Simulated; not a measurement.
Loss of H2O: C5H10O → C5H8 + H2O

Species: C5H10O (cyclopentanol) `OC1CCCC1`, singlet; C5H8 (1,4-pentadiene) `C=CCC=C`, singlet; H2O (water) `O`, singlet. 

Shapes, held fixed at every level: PBE0-D4/def2-TZVP. Flexible molecules stand in one conformer, not always the lowest. Programs: an electronic-structure code. The zero-point and thermal change to 298 K, harmonic and unscaled (PBE0-D4/def2-TZVP), is -17.7 kJ/mol.

**The experiment to reproduce.** Tabulated heats of formation (Active Thermochemical Tables, CRC Handbook of Chemistry and Physics): C5H10O -242.5 (CRC); C5H8 +105.7 (CRC); H2O -241.8 (ATcT) kJ/mol, which give ΔH(298 K) = +106.4 kJ/mol.

```
               level                    kind  ΔH (kJ/mol)  computed − measured core time (all species)
    SPW92/def2-TZVPP                     LDA       +180.3                +74.0                    13 s
   PBE-D4/def2-TZVPP                     GGA       +118.9                +12.6                    26 s
r2SCAN-D4/def2-TZVPP                meta-GGA       +121.5                +15.2                    41 s
  PBE0-D4/def2-TZVPP           global hybrid       +137.7                +31.4                    28 s
  wB97M-V/def2-TZVPP  range-separated hybrid       +120.0                +13.6                    94 s
   B2PLYP/def2-TZVPP           double hybrid        +92.5                -13.8                    58 s
  CCSD(T)/def2-TZVPP   coupled cluster or CI       +108.9                 +2.5                 9.3 min
CCSD(T)/CBS estimate   coupled cluster or CI       +104.4                 -2.0                  11 min
```

Nearest: CCSD(T)/CBS estimate (-2.0); farthest: SPW92/def2-TZVPP (+74.0). 2 of 8 levels lie within 10 kJ/mol. The CBS estimate extrapolates MP2 from def2-TZVPP and def2-QZVPP and adds CCSD(T) − MP2 in the triple-zeta set, cores frozen. Core time is wall time times threads, on shared x86 and Arm servers, and rough.

Cost: 24 of the runs behind this (inputs of 3 to 16 atoms) took 0.15 s to 2.6 min of wall time each (median 3.1 s), on 2 to 4 threads of AMD EPYC 7R13 or AMD EPYC 7R43 (where recorded), plus one NVIDIA H100 GPU for 8 of the runs. Some hosts and some GPUs were shared, so the times are rough. The program was a development build.
